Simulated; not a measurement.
**Question.** CsI (CsCl type, space group No. 221) is relaxed with plane-wave PAW r²SCAN. What lattice parameters of the conventional cell result?

**Answer.** a = 4.611 Å.

**Question.** Is it a metal or does it have a gap at this level?

**Answer.** A gap of 4.51 eV, indirect.

Measured, for comparison: gap (eV) 6.20 [temperature not stated; as given in arXiv:cond-mat/9809176] against 4.51. The calculation is for a static lattice.

Space group Pm-3m (CsCl type). Symmetry was held in the r²SCAN relaxation. Scalar-relativistic: spin–orbit coupling is off unless named, which matters more the heavier the elements.

Potentials: the later of the program's two PAW sets.
